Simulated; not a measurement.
In the unnamed program at the r²SCAN level (PAW), CdSe in the zinc blende structure (F-43m) relaxes to a = 6.133 Å. Se has 4 nearest neighbours from 2.66 Å (tetrahedral); Cd has 4 nearest neighbours from 2.66 Å (tetrahedral). Against the elements it lies at -0.76 eV/atom, with no fitted shifts.

It is gapped at this level: 1.04 eV (direct). The valence maximum lies at Γ and the conduction minimum at Γ. HSE06 on the same cell gives 1.49 eV. Gap from r²SCAN with spin–orbit coupling: 0.92 eV. The electron mass is 0.093 mₑ (isotropic).

The bulk modulus is 515 kbar. The relaxed-ion elastic constants in GPa are C11 = 63.0, C12 = 45.9, C44 = 22.5. The elastic constants imply a Debye temperature near 182 K. Perturbation theory gives ε∞ = 6.56. Letting the ions move raises it to ε0 = 10.1. Born charges are Se -2.26, Cd +2.26 e. The phonon dispersion is stable (no imaginary branch). Without the LO–TO term the highest mode at Γ lies at 163 cm⁻¹. Bader charges are Se -0.82, Cd +0.82 e.

Measured, for comparison: gap (eV) 1.77 [0 K or low temperature; as given in arXiv:1206.3780] against 1.04 (0.92 with spin–orbit coupling); HSE06 1.49; a (Å) 6.077 [room temperature; as given in arXiv:1206.3780] against 6.133. The calculation is for a static lattice.

Symmetry was held in the r²SCAN relaxation. The references are the lowest solids computed at this level, not always the standard phases. Scalar-relativistic: spin–orbit coupling is off unless named, which matters more the heavier the elements.

Potentials: the later of the program's two PAW sets.
